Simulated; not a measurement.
With DFT-HSE06 with PAW potentials, PbF2 in the fluorite structure (Fm-3m) relaxes to a = 5.952 Å. Pb has 8 nearest neighbours from 2.58 Å (cubic); F has 4 nearest neighbours from 2.58 Å (tetrahedral).

The Kohn–Sham gap is 5.74 eV (indirect). The valence maximum lies at W and the conduction minimum at X (3 equivalent valleys). Gap from HSE06 with spin–orbit coupling: 5.35 eV (at the special points and the edges found without it).

An equation-of-state fit gives a bulk modulus of 71.4 GPa. Bader charges are Pb +1.66, F -0.83 e.

Measured, for comparison: a (Å) 5.940 [temperature not stated; as given in E. Cadelano, G. Cappellini, The European Physical Journal B (2011), arXiv:1107.5962] against 5.952; B₀ (GPa) 64.0 [temperature not stated; as given in E. Cadelano, G. Cappellini, The European Physical Journal B (2011), arXiv:1107.5962] against 71.4. The calculation is for a static lattice.

Symmetry was held in the HSE06 relaxation. The hybrid was solved on a coarse mesh, the path and, where they were found, the r²SCAN edge points; its band edges are the extreme levels among these. Spin–orbit coupling is left out wherever it is not named.

Potentials: the later of the program's two PAW sets.
